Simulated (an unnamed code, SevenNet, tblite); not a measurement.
## Tetradymite Bi2Te3, lattice constant a

Reference value: 4.386 Å (measured, temperature not stated, not corrected to a static lattice; as tabulated in Luo et al. (2012), arXiv:1308.1523).

```json
[
 {"level (code)": "GFN1-xTB (tblite)", "value (Å)": "4.273", "difference (%)": "-2.58"},
 {"level (code)": "SevenNet-l3i5", "value (Å)": "4.451", "difference (%)": "+1.48"},
 {"level (code)": "LDA (unnamed code)", "value (Å)": "4.353", "difference (%)": "-0.75"},
 {"level (code)": "PBE (unnamed code)", "value (Å)": "4.448", "difference (%)": "+1.41"},
 {"level (code)": "revPBE (unnamed code)", "value (Å)": "4.472", "difference (%)": "+1.96"},
 {"level (code)": "PBE-D3(BJ) (unnamed code)", "value (Å)": "4.387", "difference (%)": "+0.02"},
 {"level (code)": "rVV10 (unnamed code)", "value (Å)": "4.491", "difference (%)": "+2.39"},
 {"level (code)": "r²SCAN (unnamed code)", "value (Å)": "4.419", "difference (%)": "+0.75"},
 {"level (code)": "r²SCAN+rVV10 (unnamed code)", "value (Å)": "4.394", "difference (%)": "+0.18"},
 {"level (code)": "HSE06 (unnamed code)", "value (Å)": "4.391", "difference (%)": "+0.11"},
 {"level (code)": "PBE0 (unnamed code)", "value (Å)": "4.390", "difference (%)": "+0.09"},
 {"level (code)": "PBE0-D4 (unnamed code)", "value (Å)": "4.338", "difference (%)": "-1.09"}
]
```

The reference's temperature isn't stated, so close values are not ranked against it. Off by more than 1.25 %, or 1.75 % on the side where a correction would as a rule narrow the miss (bounds picked here): GFN1-xTB (-2.58 %), rVV10 (+2.39 %), revPBE (+1.96 %), SevenNet-l3i5 (+1.48 %), PBE (+1.41 %).

The measured value isn't corrected to a static lattice, so vibrations enter the comparison.  Density-functional levels without +SOC have no spin–orbit coupling. GFN1-xTB: the method was fitted mainly to molecules. GFN1-xTB: the run uses a supercell at the zone centre in place of a k mesh. LDA: LDA has no dispersion term either, though it tends to give short spacings of layers, chains or molecules. PBE, revPBE, r²SCAN, HSE06, PBE0: the relaxed cell lies over 5 % above the published volume, where the minimum can be shallow. revPBE: the layers hardly bind and drift far apart (c = 41.2 Å, against 32.1 Å with PBE), so its a is nearly that of separate layers. PBE, revPBE, r²SCAN, HSE06, PBE0: the cell comes from a level without a dispersion term, which matters for the spacing of layers, chains or molecules. Cutoffs and k meshes differ between the levels. The unnamed code's density-functional and Hartree–Fock values are scalar-relativistic unless marked +SOC, with PAW data made under PBE.

Machine-learned potentials (SevenNet-l3i5) are trained on DFT data: a solid inside that data is no test of them.

Differences are worked out from the printed values.

The unnamed code is an electronic-structure program.
